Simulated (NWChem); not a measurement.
# SO (sulfur oxide): UPBE0/jorge-TZP

What is the vertical ionisation energy of SO (sulfur oxide) at UPBE0/jorge-TZP? 

Program for the calculation: NWChem 7.3.0.

2 further runs of the same task are left out: 2 set aside as unsound or not needed.

**Experimental background.**

Sulphur monoxide is a diatomic radical with a X ³Σ⁻ ground state. The ground-state values below come from millimetre-wave to terahertz rotational spectroscopy of the gas at room temperature, the radical being made in a DC discharge [1]. Their uncertainties are one standard deviation.

The rotational constant B of the ground vibrational level is 21523.55568 ± 0.00026 MHz for ³²S¹⁶O, 21102.73094 ± 0.00043 MHz for ³⁴S¹⁶O, 20677.80826 ± 0.00076 MHz for ³²S¹⁷O and 19929.27860 ± 0.00042 MHz for ³²S¹⁸O [1]. Zero-point vibration places B for the main species roughly 0.4% below the equilibrium constant, a difference far larger than the experimental error.

The electron spin-spin constant λ, equal to half the zero-field splitting parameter D, is 158254.386 ± 0.008 MHz (about 5.3 cm⁻¹) in ³²S¹⁶O and 158236.11 ± 0.04 MHz in ³²S¹⁸O [1]. For ¹⁷O in ³²S¹⁷O, the hyperfine structure gives a Fermi contact constant b_F of −39.784 ± 0.017 MHz, a dipolar constant c of 95.359 ± 0.030 MHz and a quadrupole coupling eQq of −3.737 ± 0.078 MHz [1].

Excited states of ³²S¹⁶O were measured by Fourier-transform ultraviolet absorption in a microwave discharge seeded with SO₂ [2]. The term energies of single vibrational levels, counted from the minimum of the ground-state potential, are 39491.262 ± 0.027 cm⁻¹ for A ³Π (v=2), 44954.26 ± 0.16 cm⁻¹ for B ³Σ⁻ (v=5) and 45420.583 ± 0.079 cm⁻¹ for C ³Π (v=1) [2]. They are therefore neither equilibrium term energies nor transition energies from the lowest level. The rotational constants of the same levels are 0.56824 ± 0.00010, 0.4738 ± 0.0005 and 0.56302 ± 0.00024 cm⁻¹ respectively [2].

The spin-orbit constant is 155.416 ± 0.016 cm⁻¹ in A (v=2) and −181.858 ± 0.092 cm⁻¹ in C (v=1), while λ is 3.051 ± 0.012 cm⁻¹ in B (v=8) [2]. The constants given for the B and C levels are deperturbed: the effect of interactions between levels has been removed through a model [2].

Morse potentials give equilibrium bond lengths of 1.77526 ± 0.00005 Å for the B state, valid up to v=14, and 1.65708 ± 0.00006 Å for the C state, valid up to v=4 [2]. Both lengths depend on the assumed form of the curve.

A further absorption band has been tentatively assigned to a ¹Π upper state. Under that assumption the state has an equilibrium term energy of 55397 ± 5 cm⁻¹, a harmonic wavenumber of 1321 ± 5 cm⁻¹ and an equilibrium rotational constant of 0.766 ± 0.010 cm⁻¹ [2]. These three constants stand or fall with the assignment.

Sources

[1] "Rare isotopic species of sulphur monoxide: the rotational spectrum in the THz region" (2015, arXiv:1509.06566)
[2] "Ultraviolet photoabsorption in the $B\,{}^3{\Sigma}^- - X\,{}^3{\Sigma}^-$ and $C\,{}^3{\Pi} - X\,{}^3{\Sigma}^-$ band systems of SO sulphur isotopologues" (2023, arXiv:2301.05230)

The runs below aren't set against these values.

### Step 1. The molecule

The species is SO (2 atoms), meant as a triplet with charge 0. As SMILES, `O=S`. The bond length is the measured one.

Bond lengths: O1–S2 1.481 Å.

### Step 2. A single-point energy at UPBE0/jorge-TZP

Input file os.nw:

```
start os
title "OS energy"
memory 2200 mb
geometry units angstrom noautosym nocenter noautoz
  O      0.000000     0.000000     0.000000
  S      0.000000     0.000000     1.481087
end
basis spherical bse
  * library jorge-TZP
end
dft
  xc pbe0
  mult 3
  grid fine
  convergence energy 1e-08
  iterations 100
  mulliken
  print low
end
task dft
```

Run with:

```bash
$ nwchem os.nw > os.out
```

What it wrote (excerpt; [...] marks lines left out):

```text
[...]
 d= 0,ls=0.0,diis     1   -473.1280990935 -5.19D+02  6.22D-03  5.21D-01     0.7
[...]
 d= 0,ls=0.0,diis    12   -473.1903428420 -4.92D-11  5.50D-08  2.69D-11     5.2
[...]
         Total DFT energy =     -473.190342842043
      One electron energy =     -743.758236836396
           Coulomb energy =      258.854926826653
    Exchange-Corr. energy =      -34.020124724918
 Nuclear repulsion energy =       45.733091892618
[...]
      Total Density - Mulliken Population Analysis
     ---------------------------------------------
    Atom       Charge   Shell Charges
 -----------   ------   -------------------------------------------------------
    1 O    8     8.30   0.58  1.38  0.15  0.99  0.76  1.81  1.78  0.82  0.00  0.03  0.00
    2 S   16    15.70   0.15  0.47  0.86  0.46  0.51  1.52  0.98  0.94  5.16  0.79  0.96  2.00  0.66  0.09  0.14  0.03
[...]
      <S2> =      2.0107 (Exact =     2.0000)
[...]
```

It took 6 s on 1 thread of AMD EPYC 9R14 (Zen 4), shared host; peak memory 0.11 GiB.

### Step 3. The doublet cation at the same level

Input file run.nw:

```
start run
title "sulfur oxide"
memory 2200 mb
charge 1

geometry noautosym nocenter noautoz
  O     0.000000    0.000000    0.000000
  S     0.000000    0.000000    1.481087
end

basis "ao basis" spherical bse
  * library jorge-TZP
end

dft
  xc pbe0
  mult 2
  grid fine
  convergence energy 1e-08
  maxiter 100
  mulliken
  print low
end

task dft energy
```

Run with:

```bash
$ nwchem run.nw > run.out
```

What it wrote (excerpt; [...] marks lines left out):

```text
[...]
 d= 0,ls=0.0,diis     1   -472.6700034728 -5.18D+02  7.71D-03  1.25D+00     0.7
[...]
 d= 0,ls=0.0,diis    14   -472.7986517323 -1.54D-09  8.74D-08  6.64D-11     5.9
[...]
         Total DFT energy =     -472.798651732314
      One electron energy =     -734.887064752102
           Coulomb energy =      249.972008152643
    Exchange-Corr. energy =      -33.616687025472
 Nuclear repulsion energy =       45.733091892618
[...]
      Total Density - Mulliken Population Analysis
     ---------------------------------------------
    Atom       Charge   Shell Charges
 -----------   ------   -------------------------------------------------------
    1 O    8     7.99   0.58  1.38  0.15  1.04  0.74  1.74  1.71  0.60  0.00  0.04  0.00
    2 S   16    15.01   0.15  0.47  0.86  0.46  0.51  1.52  1.10  0.79  5.16  0.79  0.89  1.78  0.29  0.08  0.12  0.03
[...]
      <S2> =      0.7553 (Exact =     0.7500)
[...]
```

Wall time 6.9 s (1 thread of AMD EPYC 9R14 (Zen 4), shared host); peak memory 0.11 GiB.

### Step 4. Results

At UPBE0/jorge-TZP:

| quantity | value |
| --- | --- |
| triplet SO: total energy | -473.19034 Eh |
| triplet SO: ⟨S²⟩ | 2.011 |
| doublet cation: total energy | -472.79865 Eh |
| doublet cation: ⟨S²⟩ | 0.755 |
| vertical ionisation energy (to the doublet cation) | 10.658 eV |

What this shows: The vertical ionisation energy comes to 10.66 eV (1028 kJ/mol).
